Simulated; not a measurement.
# NH4+ (singlet): trial inputs and their diagnosis at distance N1–H4 = 0.904 Å

2 inputs are run for NH4+ (singlet) as typed; the log has to tell whether the result can be used and what must change.

Method: the settings change from run to run; program: unnamed code, Gaussian basis.

18 further runs of the same task are left out: 15 that didn't finish, 3 set aside as unsound or not needed.

**1. The geometry**

The geometry derives from a PBE0/def2-TZVP stationary point (not a proven minimum). One bond is set to the value named and the two fragments are kept rigid.

5 atoms, charge 1, spin multiplicity 1.

Atoms are counted from 1 here; the program's logs count them from 0.

Bond lengths: N1–H2 1.024 Å, N1–H3 1.024 Å, N1–H4 0.904 Å, N1–H5 1.024 Å. Angles: H2–N1–H3 109.5°, H2–N1–H4 109.5°, H2–N1–H5 109.5°, H3–N1–H4 109.5°, H3–N1–H5 109.5°, H4–N1–H5 109.5°.

**2. Try 1**

in.yaml reads:

```yaml
crystal:
  periodic: [false, false, false]
  atoms:
    - {symbol: N, position_ang: [-0.003844, 0.003848, -0.003879]}
    - {symbol: H, position_ang: [0.586498, 0.596151, 0.586335]}
    - {symbol: H, position_ang: [-0.596766, -0.584397, 0.587805]}
    - {symbol: H, position_ang: [-0.524028, 0.524575, -0.528730]}
    - {symbol: H, position_ang: [0.587717, -0.589806, -0.591509]}
basis:
  gaussian: {orbitals: "6-31G*", point_charges: [{charge: -1.00, position_ang: [5.040, 0.501, -0.911]}]}
total_charge: 1
correlation: {method: sc_nevpt2, electrons: outside_noble_gas, active_space: {window: {electrons: 6, orbitals: 2}}}
scf: {lower_state_search: light}
```

Started as:

```sh
$ dft run in.yaml --threads 1 --pin off --events-out ev --progress --plain --max-ram 2393MiB
```

Output:

```text
Functional definition: HF
  name "HF"
  cite "Fock, Z. Phys. 61, 126 (1930) doi:10.1007/BF01340294"
  parent pbe
  exchange = exact_x
  correlation = 0
264 factors; integrals over basis functions are off by at most 3.8e-4 eV
mean field evaluation 1: about -1537.0969 eV, gradient 4.5e1 eV
mean field evaluation 2: about -1537.0947 eV, gradient 4.5e1 eV
mean field evaluation 4: about -1540.7209 eV, gradient 1.6e0 eV
mean field evaluation 8: about -1540.7297 eV, gradient 1.4e-6 eV
mean field -1540.72969907 eV, -56.6207720966 hartree, gradient 2.4e-6 eV, S^2 0.000000; 0 other end points of the search recorded, 0 dependent functions left out
reference -1540.72969907 eV, -56.6207720966 hartree; 5, 5 occupied and 18, 18 virtual orbitals, 264 factors
Error: 6 electrons in 2 orbitals form no window around the highest filled level of the reference
```

Run time: 0.09 s. Hardware: 1 thread of Arm Neoverse V2, shared host.

Diagnosis: The run stopped with an error. The active window can't be built from these electrons and orbitals. Fix: choose counts that fit the spin, the electrons and the basis.

**3. Try 2**

in.yaml reads:

```yaml
crystal:
  periodic: [false, false, false]
  atoms:
    - {symbol: N, position_ang: [-0.003844, 0.003848, -0.003879]}
    - {symbol: H, position_ang: [0.586498, 0.596151, 0.586335]}
    - {symbol: H, position_ang: [-0.596766, -0.584397, 0.587805]}
    - {symbol: H, position_ang: [-0.524028, 0.524575, -0.528730]}
    - {symbol: H, position_ang: [0.587717, -0.589806, -0.591509]}
basis:
  gaussian: {orbitals: 6-31G}
total_charge: 1
magnetization: {spin_polarized: true, initial_magnetization: 8}
correlation: {method: mp2, electrons: valence}
accuracy: high
```

The command is unchanged.

Output:

```text
Functional definition: HF
  name "HF"
  cite "Fock, Z. Phys. 61, 126 (1930) doi:10.1007/BF01340294"
  parent pbe
  exchange = exact_x
  correlation = 0
409 factors; integrals over basis functions are off by at most 2.0e-9 eV
mean field evaluation 1: about -1464.5769 eV, gradient 1.7e1 eV
mean field evaluation 2: about -1464.6286 eV, gradient 1.7e1 eV
mean field evaluation 4: about -1466.2950 eV, gradient 5.2e-1 eV
mean field evaluation 8: about -1466.2947 eV, gradient 7.2e-6 eV
mean field -1466.29474473 eV, -53.8853379787 hartree, gradient 1.3e-8 eV, S^2 20.000006; 0 other end points of the search recorded, 0 dependent functions left out
1 core orbitals not correlated: weight in the atoms' cores, before any rotation towards them, 1.000 or more for the frozen orbitals, at most 0.000 for the correlated occupied ones
reference -1466.29474473 eV, -53.8853379787 hartree; 8, 0 occupied and 8, 16 virtual orbitals, 409 factors
second order -0.25379914 eV of doubles, -0.00000000 eV of singles
Total energy: -1466.54854387 eV, -53.8946649251 hartree
```

Wall time 0.09 s (1 thread of Arm Neoverse V2, shared host).

What is wrong: The run converged, which proves nothing about the input. Far too many unpaired electrons are asked for. Its energy belongs to the state of multiplicity 9, not to the singlet that was meant. To mend it, set initial_magnetization to that of the wanted state.

**4. How the runs ended**

| try | level | ended | cause | time |
| --- | --- | --- | --- | --- |
| 1 | NEVPT2(6,2)/6-31G* | stopped by an error | the active window can't be built from these electrons and orbitals | 0.09 s |
| 2 | MP2 on UHF/6-31G | converged | far too many unpaired electrons are asked for | 0.09 s |

1 stopped by an error, 1 converged. The input that converges on a wrong geometry or spin is the dangerous one: no error points at it, so geometry and ⟨S²⟩ have to be checked.
